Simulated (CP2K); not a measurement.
**C2H3N (isocyanomethane): revPBE-D3(BJ)/TZV2P-MOLOPT-PBE-GTH (core potential)**

What is the vertical ionisation energy of C2H3N (isocyanomethane) at revPBE-D3(BJ)/TZV2P-MOLOPT-PBE-GTH (core potential)? 

The results are computed with CP2K 2026.2.

1 further run of the same task is left out (set aside as unsound or not needed).

**What was measured.**

From NIST CCCBDB, for the gas: dipole moment 3.85 D.

The runs below are set against these values where they give the same quantity.

## Step 1: The structure to begin with

C2H3N has 6 atoms, charge 0, and is taken as a singlet. SMILES: `[C-]#[N+]C`. Geometry: relaxed at PBE0-D4/def2-TZVP.

Bond lengths: C1–N2 1.164 Å, N2–C3 1.409 Å, C3–H4 1.091 Å, C3–H5 1.091 Å, C3–H6 1.091 Å. Angles: C1–N2–C3 180.0°, N2–C3–H4 109.9°, N2–C3–H5 109.9°, N2–C3–H6 109.9°, H4–C3–H5 109.1°, H4–C3–H6 109.1°, H5–C3–H6 109.1°.

## Step 2: The energy at revPBE-D3(BJ)/TZV2P-MOLOPT-PBE-GTH (core potential)

The input, molecule.xyz:

```xyz
6

C      0.799440    -1.723200     0.884040
N      0.355210    -0.765800     0.392860
C     -0.182520     0.393390    -0.201820
H     -1.130780     0.156250    -0.686030
H      0.510850     0.783150    -0.948300
H     -0.352210     1.156210     0.559240
```

The input, run.inp:

```
&GLOBAL
  PROJECT_NAME run
  RUN_TYPE ENERGY
  PRINT_LEVEL MEDIUM
&END GLOBAL

&FORCE_EVAL
  METHOD QS
  &DFT
    BASIS_SET_FILE_NAME BASIS_MOLOPT_UZH
    POTENTIAL_FILE_NAME POTENTIAL_UZH
    &QS
      METHOD GPW
      EPS_DEFAULT 1.0E-10
    &END QS
    &MGRID
      CUTOFF 400
      REL_CUTOFF 50
      NGRIDS 4
    &END MGRID
    &POISSON
      PERIODIC NONE
      POISSON_SOLVER MULTIPOLE
    &END POISSON
    &SCF
      SCF_GUESS ATOMIC
      EPS_SCF 1.0E-06
      MAX_SCF 40
      &OT
        MINIMIZER DIIS
        PRECONDITIONER FULL_ALL
      &END OT
      &OUTER_SCF
        EPS_SCF 1.0E-06
        MAX_SCF 10
      &END OUTER_SCF
    &END SCF
    &XC
      &XC_FUNCTIONAL
        &PBE
          PARAMETRIZATION REVPBE
        &END PBE
      &END XC_FUNCTIONAL
      &VDW_POTENTIAL
        POTENTIAL_TYPE PAIR_POTENTIAL
        &PAIR_POTENTIAL
          TYPE DFTD3(BJ)
          PARAMETER_FILE_NAME dftd3.dat
          REFERENCE_FUNCTIONAL revPBE
          R_CUTOFF 15
        &END PAIR_POTENTIAL
      &END VDW_POTENTIAL
    &END XC
    &PRINT
      &MOMENTS
        PERIODIC F
        REFERENCE COM
        MAX_MOMENT 1
      &END MOMENTS
      &MO_CUBES
        NLUMO 1
        NHOMO -1
        WRITE_CUBE F
      &END MO_CUBES
      &HIRSHFELD OFF
      &END HIRSHFELD
    &END PRINT
  &END DFT
  &SUBSYS
    &CELL
      ABC 8.9 9.9 8.8
      PERIODIC NONE
    &END CELL
    &TOPOLOGY
      COORD_FILE_NAME molecule.xyz
      COORD_FILE_FORMAT XYZ
      &CENTER_COORDINATES
      &END CENTER_COORDINATES
    &END TOPOLOGY
    &KIND C
      BASIS_SET TZV2P-MOLOPT-PBE-GTH-q4
      POTENTIAL GTH-PBE-q4
    &END KIND
    &KIND N
      BASIS_SET TZV2P-MOLOPT-PBE-GTH-q5
      POTENTIAL GTH-PBE-q5
    &END KIND
    &KIND H
      BASIS_SET TZV2P-MOLOPT-PBE-GTH-q1
      POTENTIAL GTH-PBE-q1
    &END KIND
  &END SUBSYS
&END FORCE_EVAL
```

Command:

```sh
$ OMP_NUM_THREADS=1 cp2k.psmp -i run.inp > run.out 2>&1
```

Standard output:

```text
CP2K| version string:                                       CP2K version 2026.2
[...]
 GLOBAL| Method name                                                        CP2K
[...]
 GLOBAL| Run type                                                         ENERGY
[...]
 DFT| Spin restricted Kohn-Sham (RKS) calculation                            RKS
 DFT| Multiplicity                                                             1
[...]
 DFT| Charge                                                                   0
[...]
 FUNCTIONAL| PBE:
[...]
 QS| Method:                                                                 GPW
[...]
 QS| Density cutoff [a.u.]:                                                200.0
[...]
 QS| Relative density cutoff [a.u.]:                                        25.0
[...]
                             - Atoms:                                          6
[...]
                             - Spherical basis functions:                    129
[...]
 Number of electrons:                                                         16
[...]
     1 OT DIIS     0.15E+00    0.9     0.17623208       -20.6359284368 -2.06E+01
[...]
    26 OT DIIS     0.15E+00    0.9     0.00000074       -23.0896338762 -3.74E-11
  *** SCF run converged in    26 steps ***
[...]
  Overlap energy of the core charge distribution:               0.00000675048801
  Self energy of the core charge distribution:                -55.72985421438638
  Core Hamiltonian energy:                                     17.03720448503447
  Hartree energy:                                              22.64844344282582
  Exchange-correlation energy:                                 -7.03739866328954
  Dispersion energy:                                           -0.00803567691221
  Total energy:                                               -23.08963387623983
[...]
                     Mulliken Population Analysis
 #  Atom  Element  Kind  Atomic population                           Net charge
       1     C        1          3.698614                              0.301386
       2     N        2          5.673445                             -0.673445
       3     C        1          3.688841                              0.311159
       4     H        3          0.979794                              0.020206
       5     H        3          0.979693                              0.020307
       6     H        3          0.979613                              0.020387
 # Total charge                             16.000000                  0.000000
[...]
  Dipole moment [Debye]
    X= -0.1530586E+01 Y=  0.3292007E+01 Z= -0.1694635E+01  Total=      4.0064685
[...]
 WARNING : did not converge in ot_eigensolver
 number of iterations          299  exceeded maximum
 current gradient / target gradient   4.4311706028021904E-005  /    1.0000000000000001E-005
[...]
 HOMO - LUMO gap [eV] :    6.685312
 ENERGY| Total FORCE_EVAL ( QS ) energy [hartree]            -23.089633876239827
[...]
```

It took 25 s on 1 thread of Arm Neoverse V1, shared host; peak memory 0.63 GiB.

## Step 3: The doublet cation at the same level

The input, molecule.inp:

```
&GLOBAL
   PROJECT molecule
   RUN_TYPE ENERGY
   PRINT_LEVEL MEDIUM
&END GLOBAL

&FORCE_EVAL
   METHOD QUICKSTEP
   &DFT
      BASIS_SET_FILE_NAME BASIS_MOLOPT_UZH
      POTENTIAL_FILE_NAME POTENTIAL_UZH
      CHARGE 1
      MULTIPLICITY 2
      LSD T
      ! Quickstep
      &QS
         METHOD GPW
         EPS_DEFAULT 1.0E-10
      &END QS
      &MGRID
         CUTOFF 400
         REL_CUTOFF 50
         NGRIDS 4
      &END MGRID
      &POISSON
         PERIODIC NONE
         POISSON_SOLVER MULTIPOLE
      &END POISSON
      &SCF
         SCF_GUESS ATOMIC
         EPS_SCF 1.0E-06
         MAX_SCF 30
         &OT
            MINIMIZER DIIS
            PRECONDITIONER FULL_SINGLE_INVERSE
         &END OT
         &OUTER_SCF
            EPS_SCF 1.0E-06
            MAX_SCF 5
         &END OUTER_SCF
      &END SCF
      ! functional
      &XC
         &XC_FUNCTIONAL
            &PBE
               PARAMETRIZATION REVPBE
            &END PBE
         &END XC_FUNCTIONAL
         &VDW_POTENTIAL
            POTENTIAL_TYPE PAIR_POTENTIAL
            &PAIR_POTENTIAL
               TYPE DFTD3(BJ)
               PARAMETER_FILE_NAME dftd3.dat
               REFERENCE_FUNCTIONAL revPBE
               R_CUTOFF 15
            &END PAIR_POTENTIAL
         &END VDW_POTENTIAL
      &END XC
      ! extra output
      &PRINT
         &MOMENTS
            PERIODIC F
            REFERENCE COM
            MAX_MOMENT 1
         &END MOMENTS
         &MO_CUBES
            NLUMO 5
            NHOMO -1
            WRITE_CUBE F
         &END MO_CUBES
         &HIRSHFELD OFF
         &END HIRSHFELD
      &END PRINT
   &END DFT
   &SUBSYS
      ! vacuum box
      &CELL
         ABC 8.9 9.9 8.8
         PERIODIC NONE
      &END CELL
      &COORD
         C      0.799440    -1.723200     0.884040
         N      0.355210    -0.765800     0.392860
         C     -0.182520     0.393390    -0.201820
         H     -1.130780     0.156250    -0.686030
         H      0.510850     0.783150    -0.948300
         H     -0.352210     1.156210     0.559240
      &END COORD
      &TOPOLOGY
         &CENTER_COORDINATES
         &END CENTER_COORDINATES
      &END TOPOLOGY
      &KIND C
         BASIS_SET TZV2P-MOLOPT-PBE-GTH-q4
         POTENTIAL GTH-PBE-q4
      &END KIND
      &KIND N
         BASIS_SET TZV2P-MOLOPT-PBE-GTH-q5
         POTENTIAL GTH-PBE-q5
      &END KIND
      &KIND H
         BASIS_SET TZV2P-MOLOPT-PBE-GTH-q1
         POTENTIAL GTH-PBE-q1
      &END KIND
   &END SUBSYS
&END FORCE_EVAL
```

Command:

```sh
$ OMP_NUM_THREADS=1 cp2k.psmp -i molecule.inp > molecule.out 2>&1
```

Standard output:

```text
CP2K| version string:                                       CP2K version 2026.2
[...]
 GLOBAL| Method name                                                        CP2K
[...]
 GLOBAL| Run type                                                         ENERGY
[...]
 DFT| Spin unrestricted (spin-polarized) Kohn-Sham calculation               UKS
 DFT| Multiplicity                                                             2
[...]
 DFT| Charge                                                                   1
[...]
 FUNCTIONAL| PBE:
[...]
 QS| Method:                                                                 GPW
[...]
 QS| Density cutoff [a.u.]:                                                200.0
[...]
 QS| Relative density cutoff [a.u.]:                                        25.0
[...]
                             - Atoms:                                          6
[...]
                             - Spherical basis functions:                    129
[...]
 Number of electrons:                                                          8
[...]
     1 OT DIIS     0.80E-01    1.4     0.08715539       -20.3627928099 -2.04E+01
[...]
    14 OT DIIS     0.80E-01    1.4     0.00000072       -22.6874433883 -8.03E-10
  *** SCF run converged in    14 steps ***
[...]
  Overlap energy of the core charge distribution:               0.00000675048801
  Self energy of the core charge distribution:                -55.72985421438638
  Core Hamiltonian energy:                                     16.71485148592664
  Hartree energy:                                              23.07035223576110
  Exchange-correlation energy:                                 -6.73476396917925
  Dispersion energy:                                           -0.00803567691221
  Total energy:                                               -22.68744338830208
[...]
                     Mulliken Population Analysis
 #  Atom  Element  Kind  Atomic population (alpha,beta) Net charge  Spin moment
       1     C        1         2.265272     1.075785     0.658943     1.189488
       2     N        2         2.561896     2.723408    -0.285305    -0.161512
       3     C        1         1.829683     1.815353     0.354965     0.014330
       4     H        3         0.447668     0.461743     0.090588    -0.014075
       5     H        3         0.447750     0.461845     0.090405    -0.014095
       6     H        3         0.447730     0.461866     0.090404    -0.014135
 # Total charge and spin        8.000000     7.000000     1.000000     1.000000
[...]
  Dipole moment [Debye]
    X=  0.6737846E-01 Y= -0.1544538E+00 Z=  0.7416184E-01  Total=      0.1841081
[...]
 HOMO - LUMO gap [eV] :    1.526710
 ENERGY| Total FORCE_EVAL ( QS ) energy [hartree]            -22.687443388302082
[...]
```

It took 66 s on 1 thread of Arm Neoverse V1, shared host; peak memory 0.79 GiB.

## Step 4: Outcome

At revPBE-D3(BJ)/TZV2P-MOLOPT-PBE-GTH (core potential):

| quantity | value |
| --- | --- |
| singlet C2H3N: total energy | -23.08963 Eh |
| singlet C2H3N: dipole moment | 4.01 D |
| singlet C2H3N: HOMO energy | -6.95 eV |
| singlet C2H3N: LUMO energy | -0.26 eV |
| singlet C2H3N: HOMO–LUMO gap | 6.69 eV |
| singlet C2H3N: dispersion energy | -21.10 kJ/mol |
| doublet cation: total energy | -22.68744 Eh |
| doublet cation: HOMO energy (highest over α and β) | -15.69 eV |
| doublet cation: LUMO energy (lowest over α and β) | -14.16 eV |
| doublet cation: dispersion energy | -21.10 kJ/mol |
| doublet cation: ⟨S²⟩ | 0.787 |
| vertical ionisation energy (to the doublet cation) | 10.944 eV |

In words: The vertical ionisation energy comes to 10.94 eV (252 kcal/mol). −ε(HOMO) before ionisation, 6.95 eV, is 4.00 eV below this ionisation energy. At revPBE-D3(BJ)/TZV2P-MOLOPT-PBE-GTH: Experiment gives 3.85 D for the dipole moment (NIST CCCBDB), so the computed value is 0.16 D (4 %) too high.
